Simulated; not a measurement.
# B₂H₂ (singlet): PBE, r2SCAN, PBE0, B3LYP, wB97M-V, B2PLYP, PBE-QIDH, RKS PBE0, RPA-PBE over displaced geometries, cc-pVTZ, part 2 of 3

Gaussian basis; cc-pVTZ, all electrons in the functionals, frozen cores in the correlation of double hybrids and RPA. The steps go on from the part before.

## 12. B3LYP, displaced geometry v1

Input file in.yaml:

```yaml
crystal:
  periodic: [false, false, false]
  atoms:
    - {symbol: B, position_ang: [0.002337, -0.001845, 0.784741]}
    - {symbol: B, position_ang: [0.001504, -0.017987, -0.751452]}
    - {symbol: H, position_ang: [0.049468, 0.041323, 1.906709]}
    - {symbol: H, position_ang: [-0.053309, -0.021491, -1.939997]}
basis:
  gaussian: {orbitals: cc-pVTZ}
magnetization: {spin_polarized: true, initial_magnetization: 0}
hamiltonian: {xc: {name: B3LYP}}
```

The run is started by

```console
$ dft run in.yaml --threads 1 --pin off --events-out ev --progress --plain --max-ram 2393MiB
```

The log of the run, shortened:

```text
Functional definition: B3LYP
  name "B3LYP"
  cite "Stephens, Devlin, Chabalowski & Frisch, J. Phys. Chem. 98, 11623 (1994) doi:10.1021/j100096a001"
  cite "Becke, Phys. Rev. A 38, 3098 (1988) doi:10.1103/PhysRevA.38.3098"
  cite "Lee, Yang & Parr, Phys. Rev. B 37, 785 (1988) doi:10.1103/PhysRevB.37.785"
  cite "Vosko, Wilk & Nusair, Can. J. Phys. 58, 1200 (1980) doi:10.1139/p80-159"
[...]
544 factors; their error is unknown
[...]
mean field -1381.81625962 eV, -50.7808109123 hartree, gradient 7.3e-6 eV, S^2 1.004299; 6 other end points of the search recorded, 0 dependent functions left out
reference -1381.81647130 eV, -50.7808186912 hartree; 6, 6 occupied and 82, 82 virtual orbitals, 544 factors
Total energy: -1381.81647130 eV, -50.7808186912 hartree
```

It took 19 s on 1 thread of Arm Neoverse V2, shared host.

From the report: ⟨S²⟩ of the determinant 1.004 (pure singlet: 0.00). The determinant is far from a pure spin state, so its energy mixes those of several spin states (harmless only where they are near-degenerate, as at dissociation).

From charge 0, singlet: +46.7 meV.

## 13. B3LYP, displaced geometry v2

Input file in.yaml:

```yaml
crystal:
  periodic: [false, false, false]
  atoms:
    - {symbol: B, position_ang: [0.064568, 0.023749, 0.753361]}
    - {symbol: B, position_ang: [-0.100306, 0.032123, -0.760085]}
    - {symbol: H, position_ang: [-0.023685, -0.000301, 1.932509]}
    - {symbol: H, position_ang: [0.059423, -0.055571, -1.925785]}
basis:
  gaussian: {orbitals: cc-pVTZ}
magnetization: {spin_polarized: true, initial_magnetization: 0}
hamiltonian: {xc: {name: B3LYP}}
```

Same command.

The log of the run, shortened:

```text
Functional definition: B3LYP
  name "B3LYP"
  cite "Stephens, Devlin, Chabalowski & Frisch, J. Phys. Chem. 98, 11623 (1994) doi:10.1021/j100096a001"
  cite "Becke, Phys. Rev. A 38, 3098 (1988) doi:10.1103/PhysRevA.38.3098"
  cite "Lee, Yang & Parr, Phys. Rev. B 37, 785 (1988) doi:10.1103/PhysRevB.37.785"
  cite "Vosko, Wilk & Nusair, Can. J. Phys. 58, 1200 (1980) doi:10.1139/p80-159"
[...]
544 factors; their error is unknown
[...]
mean field -1381.80322771 eV, -50.7803319985 hartree, gradient 5.8e-6 eV, S^2 1.003770; 7 other end points of the search recorded, 0 dependent functions left out
reference -1381.80343798 eV, -50.7803397257 hartree; 6, 6 occupied and 82, 82 virtual orbitals, 544 factors
Total energy: -1381.80343798 eV, -50.7803397257 hartree
```

Run time: 9 s. Hardware: 1 thread of Arm Neoverse V2, shared host.

From the report: ⟨S²⟩ of the determinant 1.004 (pure singlet: 0.00). The determinant is far from a pure spin state, so its energy mixes those of several spin states (harmless only where they are near-degenerate, as at dissociation).

From charge 0, singlet: +59.7 meV.

## 14. wB97M-V, charge 0, singlet

Input file in.yaml:

```yaml
crystal:
  periodic: [false, false, false]
  atoms:
    - {symbol: B, position_ang: [0.000000, 0.000000, 0.762520]}
    - {symbol: B, position_ang: [0.000000, 0.000000, -0.762520]}
    - {symbol: H, position_ang: [0.000000, 0.000000, 1.938254]}
    - {symbol: H, position_ang: [0.000000, 0.000000, -1.938254]}
basis:
  gaussian: {orbitals: cc-pVTZ}
magnetization: {spin_polarized: true, initial_magnetization: 0}
hamiltonian: {xc: {name: wB97M-V}}
output: {forces: true, orbitals: {seedname: orbitals}}
```

Same command.

The log of the run:

```text
Functional definition: wB97M-V
  name "wB97M-V"
  cite "Mardirossian & Head-Gordon, J. Chem. Phys. 144, 214110 (2016) doi:10.1063/1.4952647"
  cite "Becke, J. Chem. Phys. 107, 8554 (1997) doi:10.1063/1.475007"
  cite "Vydrov & Van Voorhis, J. Chem. Phys. 133, 244103 (2010) doi:10.1063/1.3521275"
  # Of w^i u^j: cxij and so on, Table III.
  parameter omega = 0.3/bohr
  parameter cx = 0.15
  parameter cx01 = 1.007
  parameter cx10 = 0.259
  parameter css00 = 0.443
  parameter css04 = -1.437
  parameter css10 = -4.535
  parameter css20 = -3.390
  parameter css43 = 4.278
  parameter cos00 = 1.000
  parameter cos10 = 1.358
  parameter cos20 = 2.924
  parameter cos21 = -8.812
  parameter cos60 = -1.390
  parameter cos61 = 9.142
  parameter b = 6.0
  parameter c = 0.01
  gx(w, u) = 1 - cx + cx01*u + cx10*w
  gss(w, u) = css00 + css04*u^4 + css10*w + css20*w^2 + css43*w^4*u^3
  gos(w, u) = cos00 + cos10*w + (cos20 + cos21*u)*w^2 + (cos60 + cos61*u)*w^6
  exchange = spin_sum(e_x_unif_sr(omega)*gx(b97_w, b97_u_x)) + cx*exact_x_sr(omega) + exact_x_lr(omega)
  correlation = spin_sum(e_c_pw_mod_same_spin*gss(b97_w, b97_u_same))
      + integral(e_c_pw_mod_opposite_spin*gos(b97_w_opposite, b97_u_opposite)) + vv10(b, c)
544 factors; their error is unknown
120 factors; integrals over basis functions are off by at most 7.9e-5 eV
mean field evaluation 1: about -1379.4172 eV, gradient 9.0e0 eV
mean field evaluation 2: about -1379.9036 eV, gradient 2.7e0 eV
mean field evaluation 4: about -1379.9548 eV, gradient 5.3e-2 eV
mean field evaluation 8: about -1379.9400 eV, gradient 4.7e-3 eV
mean field evaluation 16: about -1380.3130 eV, gradient 7.1e-1 eV
mean field evaluation 32: about -1379.9400 eV, gradient 3.0e-3 eV
mean field -1380.40112959 eV, -50.7288058430 hartree, gradient 1.4e-5 eV, S^2 1.001400; 5 other end points of the search recorded, 0 dependent functions left out
the calculation of the forces begins
reference -1380.40116668 eV, -50.7288072059 hartree; 6, 6 occupied and 82, 82 virtual orbitals, 544 factors
Total energy: -1380.40116668 eV, -50.7288072059 hartree
Atom 0 at     0.000000     0.000000     0.762520 Å, force     0.000000    -0.000000    -0.479365 eV/Å
Atom 1 at     0.000000     0.000000    -0.762520 Å, force     0.000000     0.000000     0.479365 eV/Å
Atom 2 at     0.000000     0.000000     1.938254 Å, force    -0.000000     0.000000    -0.201155 eV/Å
Atom 3 at     0.000000     0.000000    -1.938254 Å, force    -0.000000    -0.000000     0.201155 eV/Å
Dipole moment:    -0.000000     0.000000     0.000000 e Å
```

Run time: 10 s. Hardware: 1 thread of Arm Neoverse V2, shared host.

From the report: ⟨S²⟩ of the determinant 1.001 (pure singlet: 0.00). The determinant is far from a pure spin state, so its energy mixes those of several spin states (harmless only where they are near-degenerate, as at dissociation).

## 15. wB97M-V, displaced geometry v1

Input file in.yaml:

```yaml
crystal:
  periodic: [false, false, false]
  atoms:
    - {symbol: B, position_ang: [0.002337, -0.001845, 0.784741]}
    - {symbol: B, position_ang: [0.001504, -0.017987, -0.751452]}
    - {symbol: H, position_ang: [0.049468, 0.041323, 1.906709]}
    - {symbol: H, position_ang: [-0.053309, -0.021491, -1.939997]}
basis:
  gaussian: {orbitals: cc-pVTZ}
magnetization: {spin_polarized: true, initial_magnetization: 0}
hamiltonian: {xc: {name: wB97M-V}}
output: {orbitals: {seedname: orbitals}}
```

Launched as before.

The log of the run, shortened:

```text
Functional definition: wB97M-V
  name "wB97M-V"
  cite "Mardirossian & Head-Gordon, J. Chem. Phys. 144, 214110 (2016) doi:10.1063/1.4952647"
  cite "Becke, J. Chem. Phys. 107, 8554 (1997) doi:10.1063/1.475007"
  cite "Vydrov & Van Voorhis, J. Chem. Phys. 133, 244103 (2010) doi:10.1063/1.3521275"
  # Of w^i u^j: cxij and so on, Table III.
[...]
  gx(w, u) = 1 - cx + cx01*u + cx10*w
[...]
      + integral(e_c_pw_mod_opposite_spin*gos(b97_w_opposite, b97_u_opposite)) + vv10(b, c)
544 factors; their error is unknown
120 factors; integrals over basis functions are off by at most 8.0e-5 eV
[...]
mean field -1380.35527270 eV, -50.7271206332 hartree, gradient 7.8e-6 eV, S^2 1.001396; 7 other end points of the search recorded, 0 dependent functions left out
reference -1380.35530975 eV, -50.7271219947 hartree; 6, 6 occupied and 82, 82 virtual orbitals, 544 factors
Total energy: -1380.35530975 eV, -50.7271219947 hartree
```

Wall time 49 s (1 thread of Arm Neoverse V2, shared host).

From the report: ⟨S²⟩ of the determinant 1.001 (pure singlet: 0.00). The determinant is far from a pure spin state, so its energy mixes those of several spin states (harmless only where they are near-degenerate, as at dissociation).

From charge 0, singlet: +45.9 meV.

## 16. wB97M-V, displaced geometry v2

Input file in.yaml:

```yaml
crystal:
  periodic: [false, false, false]
  atoms:
    - {symbol: B, position_ang: [0.064568, 0.023749, 0.753361]}
    - {symbol: B, position_ang: [-0.100306, 0.032123, -0.760085]}
    - {symbol: H, position_ang: [-0.023685, -0.000301, 1.932509]}
    - {symbol: H, position_ang: [0.059423, -0.055571, -1.925785]}
basis:
  gaussian: {orbitals: cc-pVTZ}
magnetization: {spin_polarized: true, initial_magnetization: 0}
hamiltonian: {xc: {name: wB97M-V}}
output: {orbitals: {seedname: orbitals}}
```

Same command.

The log of the run, shortened:

```text
Functional definition: wB97M-V
  name "wB97M-V"
  cite "Mardirossian & Head-Gordon, J. Chem. Phys. 144, 214110 (2016) doi:10.1063/1.4952647"
  cite "Becke, J. Chem. Phys. 107, 8554 (1997) doi:10.1063/1.475007"
  cite "Vydrov & Van Voorhis, J. Chem. Phys. 133, 244103 (2010) doi:10.1063/1.3521275"
  # Of w^i u^j: cxij and so on, Table III.
[...]
  gx(w, u) = 1 - cx + cx01*u + cx10*w
[...]
      + integral(e_c_pw_mod_opposite_spin*gos(b97_w_opposite, b97_u_opposite)) + vv10(b, c)
544 factors; their error is unknown
120 factors; integrals over basis functions are off by at most 6.3e-5 eV
[...]
mean field -1380.33969065 eV, -50.7265480035 hartree, gradient 8.6e-6 eV, S^2 1.000256; 7 other end points of the search recorded, 0 dependent functions left out
reference -1380.33972765 eV, -50.7265493631 hartree; 6, 6 occupied and 82, 82 virtual orbitals, 544 factors
Total energy: -1380.33972765 eV, -50.7265493631 hartree
```

Wall time 28 s (1 thread of Arm Neoverse V2, shared host).

From the report: ⟨S²⟩ of the determinant 1.000 (pure singlet: 0.00). The determinant is far from a pure spin state, so its energy mixes those of several spin states (harmless only where they are near-degenerate, as at dissociation).

From charge 0, singlet: +61.4 meV.

## 17. B2PLYP, charge 0, singlet

Input file in.yaml:

```yaml
crystal:
  periodic: [false, false, false]
  atoms:
    - {symbol: B, position_ang: [0.000000, 0.000000, 0.762520]}
    - {symbol: B, position_ang: [0.000000, 0.000000, -0.762520]}
    - {symbol: H, position_ang: [0.000000, 0.000000, 1.938254]}
    - {symbol: H, position_ang: [0.000000, 0.000000, -1.938254]}
basis:
  gaussian: {orbitals: cc-pVTZ}
magnetization: {spin_polarized: true, initial_magnetization: 0}
hamiltonian: {xc: {name: B2PLYP}}
correlation: {electrons: outside_noble_gas}
```

Launched as before.

The log of the run, shortened:

```text
Functional definition: B2PLYP
  name "B2PLYP"
  cite "Grimme, J. Chem. Phys. 124, 034108 (2006) doi:10.1063/1.2148954"
  cite "Becke, Phys. Rev. A 38, 3098 (1988) doi:10.1103/PhysRevA.38.3098"
  cite "Lee, Yang & Parr, Phys. Rev. B 37, 785 (1988) doi:10.1103/PhysRevB.37.785"
[...]
504 factors; integrals over basis functions are off by at most 1.1e-3 eV
[...]
mean field -1378.48160868 eV, -50.6582647506 hartree, gradient 7.0e-6 eV, S^2 1.006905; 6 other end points of the search recorded, 0 dependent functions left out
2 core orbitals not correlated: weight in the atoms' cores, before any rotation towards them, 1.000 or more for the frozen orbitals, at most 0.000 for the correlated occupied ones
reference -1378.48174288 eV, -50.6582696822 hartree; 4, 4 occupied and 82, 82 virtual orbitals, 504 factors
second order -5.33175561 eV of doubles, -0.00000000 eV of singles
Total energy: -1379.92131689 eV, -50.7111730515 hartree
```

Wall time 3.5 s (1 thread of Arm Neoverse V2, shared host).

From the report: ⟨S²⟩ of the determinant 1.007 (pure singlet: 0.00). The determinant is far from a pure spin state, so its energy mixes those of several spin states (harmless only where they are near-degenerate, as at dissociation).

## 18. B2PLYP, displaced geometry v1

Input file in.yaml:

```yaml
crystal:
  periodic: [false, false, false]
  atoms:
    - {symbol: B, position_ang: [0.002337, -0.001845, 0.784741]}
    - {symbol: B, position_ang: [0.001504, -0.017987, -0.751452]}
    - {symbol: H, position_ang: [0.049468, 0.041323, 1.906709]}
    - {symbol: H, position_ang: [-0.053309, -0.021491, -1.939997]}
basis:
  gaussian: {orbitals: cc-pVTZ}
magnetization: {spin_polarized: true, initial_magnetization: 0}
hamiltonian: {xc: {name: B2PLYP}}
correlation: {electrons: outside_noble_gas}
```

The command is unchanged.

The log of the run, shortened:

```text
Functional definition: B2PLYP
  name "B2PLYP"
  cite "Grimme, J. Chem. Phys. 124, 034108 (2006) doi:10.1063/1.2148954"
  cite "Becke, Phys. Rev. A 38, 3098 (1988) doi:10.1103/PhysRevA.38.3098"
  cite "Lee, Yang & Parr, Phys. Rev. B 37, 785 (1988) doi:10.1103/PhysRevB.37.785"
[...]
502 factors; integrals over basis functions are off by at most 1.7e-3 eV
[...]
mean field -1378.43464630 eV, -50.6565389151 hartree, gradient 1.3e-10 eV, S^2 1.006890; 4 other end points of the search recorded, 0 dependent functions left out
2 core orbitals not correlated: weight in the atoms' cores, before any rotation towards them, 1.000 or more for the frozen orbitals, at most 0.000 for the correlated occupied ones
reference -1378.43478040 eV, -50.6565438432 hartree; 4, 4 occupied and 82, 82 virtual orbitals, 502 factors
second order -5.33735431 eV of doubles, -0.00000000 eV of singles
Total energy: -1379.87586607 eV, -50.7095027646 hartree
```

Wall time 19 s (1 thread of Arm Neoverse V2, shared host).

From the report: ⟨S²⟩ of the determinant 1.007 (pure singlet: 0.00). The determinant is far from a pure spin state, so its energy mixes those of several spin states (harmless only where they are near-degenerate, as at dissociation).

From charge 0, singlet: +45.5 meV.

## 19. B2PLYP, displaced geometry v2

Input file in.yaml:

```yaml
crystal:
  periodic: [false, false, false]
  atoms:
    - {symbol: B, position_ang: [0.064568, 0.023749, 0.753361]}
    - {symbol: B, position_ang: [-0.100306, 0.032123, -0.760085]}
    - {symbol: H, position_ang: [-0.023685, -0.000301, 1.932509]}
    - {symbol: H, position_ang: [0.059423, -0.055571, -1.925785]}
basis:
  gaussian: {orbitals: cc-pVTZ}
magnetization: {spin_polarized: true, initial_magnetization: 0}
hamiltonian: {xc: {name: B2PLYP}}
correlation: {electrons: outside_noble_gas}
```

Launched as before.

The log of the run, shortened:

```text
Functional definition: B2PLYP
  name "B2PLYP"
  cite "Grimme, J. Chem. Phys. 124, 034108 (2006) doi:10.1063/1.2148954"
  cite "Becke, Phys. Rev. A 38, 3098 (1988) doi:10.1103/PhysRevA.38.3098"
  cite "Lee, Yang & Parr, Phys. Rev. B 37, 785 (1988) doi:10.1103/PhysRevB.37.785"
[...]
504 factors; integrals over basis functions are off by at most 1.0e-3 eV
[...]
mean field -1378.41689894 eV, -50.6558867114 hartree, gradient 1.9e-10 eV, S^2 1.006846; 5 other end points of the search recorded, 0 dependent functions left out
2 core orbitals not correlated: weight in the atoms' cores, before any rotation towards them, 1.000 or more for the frozen orbitals, at most 0.000 for the correlated occupied ones
reference -1378.41703249 eV, -50.6558916192 hartree; 4, 4 occupied and 82, 82 virtual orbitals, 504 factors
second order -5.34249621 eV of doubles, -0.00000000 eV of singles
Total energy: -1379.85950646 eV, -50.7089015601 hartree
```

Run time: 11 s. Hardware: 1 thread of Arm Neoverse V2, shared host.

From the report: ⟨S²⟩ of the determinant 1.007 (pure singlet: 0.00). The determinant is far from a pure spin state, so its energy mixes those of several spin states (harmless only where they are near-degenerate, as at dissociation).

From charge 0, singlet: +61.8 meV.

## 20. PBE-QIDH, charge 0, singlet

Input file in.yaml:

```yaml
crystal:
  periodic: [false, false, false]
  atoms:
    - {symbol: B, position_ang: [0.000000, 0.000000, 0.762520]}
    - {symbol: B, position_ang: [0.000000, 0.000000, -0.762520]}
    - {symbol: H, position_ang: [0.000000, 0.000000, 1.938254]}
    - {symbol: H, position_ang: [0.000000, 0.000000, -1.938254]}
basis:
  gaussian: {orbitals: cc-pVTZ}
magnetization: {spin_polarized: true, initial_magnetization: 0}
hamiltonian: {xc: {name: PBE-QIDH}}
correlation: {electrons: outside_noble_gas}
```

Same command.

The log of the run, shortened:

```text
Functional definition: PBE-QIDH
  name "PBE-QIDH"
  cite "Brémond, Sancho-García, Pérez-Jiménez & Adamo, J. Chem. Phys. 141, 031101 (2014) doi:10.1063/1.4890314"
  cite "Perdew, Burke & Ernzerhof, Phys. Rev. Lett. 77, 3865 (1996) doi:10.1103/PhysRevLett.77.3865"
[...]
504 factors; integrals over basis functions are off by at most 1.1e-3 eV
[...]
mean field -1377.31679219 eV, -50.6154585340 hartree, gradient 6.9e-6 eV, S^2 1.009418; 4 other end points of the search recorded, 0 dependent functions left out
2 core orbitals not correlated: weight in the atoms' cores, before any rotation towards them, 1.000 or more for the frozen orbitals, at most 0.000 for the correlated occupied ones
reference -1377.31680300 eV, -50.6154589312 hartree; 4, 4 occupied and 82, 82 virtual orbitals, 504 factors
second order -4.90113664 eV of doubles, -0.00000000 eV of singles
Total energy: -1378.95051521 eV, -50.6754967476 hartree
```

It took 3.3 s on 1 thread of Arm Neoverse V2, shared host.

From the report: ⟨S²⟩ of the determinant 1.009 (pure singlet: 0.00). The determinant is far from a pure spin state, so its energy mixes those of several spin states (harmless only where they are near-degenerate, as at dissociation).

(Continued in part 3 of 3.)
